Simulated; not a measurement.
**B2H5 (doublet): one geometry, many settings at distance B1–H4 along a hydrogen transfer = 1.194 Å**

Aim: run B2H5 (doublet) at one geometry under a spread of methods and options, and see what each costs and gives.

Program: an electronic-structure code, Gaussian basis. Level of theory: the settings change from run to run. These are calculated values, not measurements.

9 further runs of the same task are left out: 3 for a mislabelled method, 5 that didn't finish, 1 set aside as unsound or not needed.

### 1 The system

The geometry derives from fragments relaxed apart (PBE0/def2-TZVP) and kept rigid, so it is no stationary point. A hydrogen atom is moved between rigid fragments.

7 atoms, charge 0, spin multiplicity 2.

Atoms are counted from 1 here; the program's logs count them from 0.

Bond lengths: B1–H2 1.193 Å, B1–H3 1.193 Å, B1–H4 1.193 Å, B5–H6 1.191 Å, B5–H7 1.191 Å. Angles: H2–B1–H3 120.0°, H2–B1–H4 120.0°, H3–B1–H4 120.0°, H6–B5–H7 129.4°.

### 2 MP2 on ROHF/6-31G*

File in.yaml:

```yaml
crystal:
  periodic: [false, false, false]
  atoms:
    - {symbol: B, position_ang: [-1.331681, 0.000000, 0.000000]}
    - {symbol: H, position_ang: [-1.928414, 1.033571, 0.000000]}
    - {symbol: H, position_ang: [-1.928414, -1.033571, 0.000000]}
    - {symbol: H, position_ang: [-0.138216, 0.000000, 0.000000]}
    - {symbol: B, position_ang: [1.356319, 0.000000, 0.000000]}
    - {symbol: H, position_ang: [1.865392, 0.000000, 1.077008]}
    - {symbol: H, position_ang: [1.865392, 0.000000, -1.077008]}
basis:
  gaussian: {orbitals: "6-31G*"}
magnetization: {spin_polarized: false, initial_magnetization: 1}
correlation: {method: mp2, electrons: outside_noble_gas}
```

The run is started by

```
$ dft run in.yaml --threads 1 --pin off --events-out ev --progress --plain --max-ram 2393MiB
```

Output:

```text
Functional definition: HF
  name "HF"
  cite "Fock, Z. Phys. 61, 126 (1930) doi:10.1007/BF01340294"
  parent pbe
  exchange = exact_x
  correlation = 0
438 factors; integrals over basis functions are off by at most 7.0e-4 eV
mean field evaluation 1: about -1414.8722 eV, gradient 2.0e1 eV
mean field evaluation 2: about -1414.8741 eV, gradient 2.0e1 eV
mean field evaluation 4: about -1416.8600 eV, gradient 1.2e1 eV
mean field evaluation 8: about -1417.6504 eV, gradient 1.8e-1 eV
mean field evaluation 16: about -1416.7262 eV, gradient 8.6e-3 eV
mean field evaluation 32: about -1417.0729 eV, gradient 3.3e-2 eV
mean field -1417.65056890 eV, -52.0976974892 hartree, gradient 8.8e-7 eV, S^2 0.750000; 9 other end points of the search recorded, 0 dependent functions left out
mean field evaluation 64: about -1414.8637 eV, gradient 1.4e1 eV
mean field evaluation 96: about -1417.1991 eV, gradient 1.2e-2 eV
2 core orbitals not correlated: weight in the atoms' cores, before any rotation towards them, 1.000 or more for the frozen orbitals, at most 0.000 for the correlated occupied ones
reference -1417.65056890 eV, -52.0976974892 hartree; 6, 5 occupied and 32, 33 virtual orbitals, 438 factors
second order -3.89443655 eV of doubles, -0.05887390 eV of singles
Total energy: -1421.60387936 eV, -52.2429789688 hartree
```

Wall time 0.63 s (1 thread of Intel Xeon 6975P-C, shared host).

### 3 MP2 on UHF/cc-pVDZ

Edit in.yaml of step 2 so:

```diff
@@ -11,4 +11,6 @@
 basis:
-  gaussian: {orbitals: "6-31G*"}
-magnetization: {spin_polarized: false, initial_magnetization: 1}
+  gaussian: {orbitals: cc-pVDZ, fitting: {mean_field: def2-universal-jkfit}}
+magnetization: {spin_polarized: true, initial_magnetization: 1}
+hamiltonian: {pseudopotentials: {relativity: scalar}}
 correlation: {method: mp2, electrons: outside_noble_gas}
+output: {forces: true}
```

The command is unchanged.

Output, cut to the lines that bear on the results:

```text
Functional definition: HF
  name "HF"
  cite "Fock, Z. Phys. 61, 126 (1930) doi:10.1007/BF01340294"
  parent pbe
[...]
240 factors; integrals over basis functions are off by at most 2.6e-1 eV
[...]
mean field -1418.26537136 eV, -52.1202910627 hartree, gradient 2.2e-6 eV, S^2 0.767095; 9 other end points of the search recorded, 0 dependent functions left out
2 core orbitals not correlated: weight in the atoms' cores, before any rotation towards them, 1.000 or more for the frozen orbitals, at most 0.000 for the correlated occupied ones
reference -1418.26537136 eV, -52.1202910627 hartree; 6, 5 occupied and 45, 46 virtual orbitals, 240 factors
second order -4.69612056 eV of doubles, -0.00000000 eV of singles
[...]
Total energy: -1422.96149192 eV, -52.2928703103 hartree
Relativity: scalar
Atom 0 at    -1.331681     0.000000     0.000000 Å, force    -1.143517     0.000000    -0.000000 eV/Å
Atom 1 at    -1.928414     1.033571     0.000000 Å, force     0.278785     0.241176     0.000000 eV/Å
Atom 2 at    -1.928414    -1.033571     0.000000 Å, force     0.278785    -0.241176    -0.000000 eV/Å
Atom 3 at    -0.138216     0.000000     0.000000 Å, force     1.266523    -0.000000     0.000000 eV/Å
Atom 4 at     1.356319     0.000000     0.000000 Å, force     1.095726     0.000000     0.000000 eV/Å
Atom 5 at     1.865392     0.000000     1.077008 Å, force    -0.888152    -0.000000     0.499369 eV/Å
Atom 6 at     1.865392     0.000000    -1.077008 Å, force    -0.888152    -0.000000    -0.499369 eV/Å
Dipole moment:    -0.636347    -0.000000     0.000000 e Å
```

Wall time 0.51 s (1 thread of Intel Xeon 6975P-C, shared host).

From the report: ⟨S²⟩ of the determinant 0.767 (pure doublet: 0.75).

### 4 BCCD/def2-SVP

Edit in.yaml of step 3 so:

```diff
@@ -11,6 +11,5 @@
 basis:
-  gaussian: {orbitals: cc-pVDZ, fitting: {mean_field: def2-universal-jkfit}}
-magnetization: {spin_polarized: true, initial_magnetization: 1}
-hamiltonian: {pseudopotentials: {relativity: scalar}}
-correlation: {method: mp2, electrons: outside_noble_gas}
-output: {forces: true}
+  gaussian: {orbitals: def2-SVP}
+magnetization: {spin_polarized: false, initial_magnetization: 1}
+hamiltonian: {xc: {name: B3LYP}}
+correlation: {method: bccd, electrons: outside_noble_gas}
```

Launched as before.

Output, cut to the lines that bear on the results:

```text
Functional definition: B3LYP
  name "B3LYP"
  cite "Stephens, Devlin, Chabalowski & Frisch, J. Phys. Chem. 98, 11623 (1994) doi:10.1021/j100096a001"
  cite "Becke, Phys. Rev. A 38, 3098 (1988) doi:10.1103/PhysRevA.38.3098"
  cite "Lee, Yang & Parr, Phys. Rev. B 37, 785 (1988) doi:10.1103/PhysRevB.37.785"
  cite "Vosko, Wilk & Nusair, Can. J. Phys. 58, 1200 (1980) doi:10.1139/p80-159"
[...]
550 factors; integrals over basis functions are off by at most 1.3e-3 eV
[...]
mean field -1428.29413522 eV, -52.4888413367 hartree, gradient 1.0e-6 eV, S^2 0.750000; 15 other end points of the search recorded, 0 dependent functions left out
[...]
2 core orbitals not correlated: weight in the atoms' cores, before any rotation towards them, 1.000 or more for the frozen orbitals, at most 0.000 for the correlated occupied ones
reference -1416.11938880 eV, -52.0414276581 hartree; 6, 5 occupied and 45, 46 virtual orbitals, 550 factors
second order -5.14822323 eV of doubles, -0.30736740 eV of singles
cycle   1  -6.17167228 eV  change   -7.2e-1 eV  update   6.7e-2
[...]
cycle  15  -6.51551446 eV  change    6.7e-6 eV  update   4.6e-6
Total energy: -1422.63490326 eV, -52.2808683981 hartree
```

Run time: 10 s. Hardware: 1 thread of Intel Xeon 6975P-C, shared host.

From the report: correlation -6.5155 eV; largest double amplitude 0.04.

### 5 BCCD on ROHF/cc-pVDZ

Edit in.yaml of step 4 so:

```diff
@@ -11,5 +11,6 @@
 basis:
-  gaussian: {orbitals: def2-SVP}
+  gaussian: {orbitals: cc-pVDZ}
 magnetization: {spin_polarized: false, initial_magnetization: 1}
-hamiltonian: {xc: {name: B3LYP}}
 correlation: {method: bccd, electrons: outside_noble_gas}
+accuracy: high
+output: {forces: true}
```

Launched as before.

Output, cut to the lines that bear on the results:

```text
Functional definition: HF
  name "HF"
  cite "Fock, Z. Phys. 61, 126 (1930) doi:10.1007/BF01340294"
  parent pbe
[...]
1189 factors; integrals over basis functions are off by at most 3.3e-9 eV
[...]
mean field -1417.80979546 eV, -52.1035489571 hartree, gradient 1.8e-8 eV, S^2 0.750000; 10 other end points of the search recorded, 0 dependent functions left out
[...]
determinant -1417.80979546 eV, -52.1035489571 hartree, with singles and doubles -1423.81649173 eV, -52.3242909736 hartree
determinant -1417.17484236 eV, -52.0802148611 hartree, with singles and doubles -1423.17014070 eV, -52.3005380113 hartree
determinant -1416.95125004 eV, -52.0719979948 hartree, with singles and doubles -1423.11617547 eV, -52.2985548258 hartree
[...]
second order -4.76164269 eV of doubles, -0.05466085 eV of singles
cycle   1  -6.00586055 eV  change    8.4e-4 eV  update   2.8e-3
[...]
cycle  19  -6.00410221 eV  change  -2.5e-10 eV  update  9.2e-10
[...]
Total energy: -1423.81389767 eV, -52.3241956435 hartree
Atom 0 at    -1.331681     0.000000     0.000000 Å, force    -1.088044     0.000000     0.000000 eV/Å
Atom 1 at    -1.928414     1.033571     0.000000 Å, force     0.222514     0.316707    -0.000000 eV/Å
Atom 2 at    -1.928414    -1.033571     0.000000 Å, force     0.222514    -0.316707    -0.000000 eV/Å
Atom 3 at    -0.138216     0.000000     0.000000 Å, force     1.237473    -0.000000     0.000000 eV/Å
Atom 4 at     1.356319     0.000000     0.000000 Å, force     1.027353    -0.000000    -0.000000 eV/Å
Atom 5 at     1.865392     0.000000     1.077008 Å, force    -0.810905     0.000000     0.608927 eV/Å
Atom 6 at     1.865392     0.000000    -1.077008 Å, force    -0.810905     0.000000    -0.608927 eV/Å
Dipole moment:    -0.628220     0.000000     0.000000 e Å
```

Run time: 18 s. Hardware: 1 thread of Intel Xeon 6975P-C, shared host; peak memory 0.54 GiB.

From the report: correlation -6.0041 eV; largest double amplitude 0.04.

### 6 CISD/cc-pVDZ

Edit in.yaml of step 5 so:

```diff
@@ -13,4 +13,3 @@
 magnetization: {spin_polarized: false, initial_magnetization: 1}
-correlation: {method: bccd, electrons: outside_noble_gas}
+correlation: {active_space: {ras: {orbitals: [5, 1, 45], electrons: 11, max_holes: 2, max_particles: 2}, fixed_orbitals: true}}
 accuracy: high
-output: {forces: true}
```

Launched as before.

Output:

```text
Functional definition: HF
  name "HF"
  cite "Fock, Z. Phys. 61, 126 (1930) doi:10.1007/BF01340294"
  parent pbe
  exchange = exact_x
  correlation = 0
1189 factors; integrals over basis functions are off by at most 3.3e-9 eV
mean field evaluation 1: about -1415.0759 eV, gradient 1.9e1 eV
mean field evaluation 2: about -1415.0759 eV, gradient 1.9e1 eV
mean field evaluation 4: about -1417.0786 eV, gradient 1.1e1 eV
mean field evaluation 8: about -1417.8095 eV, gradient 2.0e-1 eV
mean field evaluation 16: about -1415.0759 eV, gradient 1.9e1 eV
mean field evaluation 32: about -1417.1726 eV, gradient 5.0e-1 eV
mean field evaluation 64: about -1417.8098 eV, gradient 1.8e-8 eV
mean field -1417.80979546 eV, -52.1035489571 hartree, gradient 1.8e-8 eV, S^2 0.750000; 9 other end points of the search recorded, 0 dependent functions left out
reference -1417.80979546 eV, -52.1035489571 hartree; 8, 7 occupied and 45, 46 virtual orbitals, 1189 factors
state -1423.37801035 eV, -52.3081770800 hartree
Total energy: -1423.37801035 eV, -52.3081770800 hartree
```

Wall time 4.8 s (1 thread of Intel Xeon 6975P-C, shared host).

From the report: 35,313 determinants.

### 7 BCCD/def2-mTZVP

Edit in.yaml of step 6 so:

```diff
@@ -11,5 +11,6 @@
 basis:
-  gaussian: {orbitals: cc-pVDZ}
-magnetization: {spin_polarized: false, initial_magnetization: 1}
-correlation: {active_space: {ras: {orbitals: [5, 1, 45], electrons: 11, max_holes: 2, max_particles: 2}, fixed_orbitals: true}}
+  gaussian: {orbitals: def2-mTZVP}
+magnetization: {spin_polarized: true, initial_magnetization: 1}
+hamiltonian: {xc: {name: PBE}, pseudopotentials: {relativity: none}}
+correlation: {method: bccd, electrons: outside_noble_gas}
 accuracy: high
```

Same command.

Output, cut to the lines that bear on the results:

```text
Functional definition: PBE
  name "PBE"
  cite "Perdew, Burke & Ernzerhof, Phys. Rev. Lett. 77, 3865 (1996) doi:10.1103/PhysRevLett.77.3865"
  parent pbe
[...]
1117 factors; integrals over basis functions are off by at most 3.5e-9 eV
[...]
mean field -1426.60311603 eV, -52.4266975279 hartree, gradient 1.7e-8 eV, S^2 0.754030; 14 other end points of the search recorded, 0 dependent functions left out
2 core orbitals not correlated: weight in the atoms' cores, before any rotation towards them, 1.000 or more for the frozen orbitals, at most 0.000 for the correlated occupied ones
reference -1416.86792003 eV, -52.0689356735 hartree; 6, 5 occupied and 45, 46 virtual orbitals, 1117 factors
second order -4.74769756 eV of doubles, -0.48299176 eV of singles
cycle   1  -5.54028419 eV  change   -6.6e-1 eV  update   7.8e-2
[...]
cycle  33  -6.08643409 eV  change  -2.2e-10 eV  update  4.7e-10
WARN: these amplitudes may be one of several solutions (largest doubles amplitude 0.03, level shift 1.93 eV)
Total energy: -1422.95435412 eV, -52.2926080008 hartree
```

Run time: 19 s. Hardware: 1 thread of Intel Xeon 6975P-C, shared host; peak memory 0.34 GiB.

From the report: ⟨S²⟩ of the determinant 0.754 (pure doublet: 0.75); correlation -6.0864 eV; largest double amplitude 0.03. The report flags that the cluster equations may have other roots.

### 8 All runs side by side

Where basis and cores are those of an earlier UCCSDT(Q)/cc-pVDZ run (-1423.9606 eV), and the state is the same kind, the miss against it is given. † marks a result that the program doubts.

| level | correlated | functions | energy (eV) | from UCCSDT(Q) (meV) | time |
| --- | --- | --- | --- | --- | --- |
| MP2 on ROHF/6-31G* | outside noble gas | 40 | -1421.6039 |  | 0.63 s |
| MP2 on UHF/cc-pVDZ (relativity set) | outside noble gas | 53 | -1422.9615 |  | 0.51 s |
| BCCD/def2-SVP (on B3LYP orbitals) | outside noble gas | 53 | -1422.6349 |  | 10 s |
| BCCD on ROHF/cc-pVDZ | outside noble gas | 53 | -1423.8139 | 146.7 | 18 s |
| CISD/cc-pVDZ | outside noble gas | 53 | -1423.3780 | 582.5 | 4.8 s |
| BCCD/def2-mTZVP (on PBE orbitals) † | outside noble gas | 53 | -1422.9544 |  | 19 s |

### 9 What came out

| quantity | value |
| --- | --- |
| runs | 6 |
| quickest | MP2 on UHF/cc-pVDZ (relativity set), 0.51 s |
| slowest | BCCD/def2-mTZVP (on PBE orbitals) †, 19 s |

Total energies in different bases, with other cores or another treatment of relativity can't be set against each other. BCCD/def2-mTZVP (on PBE orbitals) † took 37 times as long as MP2 on UHF/cc-pVDZ (relativity set); the jobs differ in more than the method. Among the correlated runs with a miss given, it spans +147 to +583 meV.
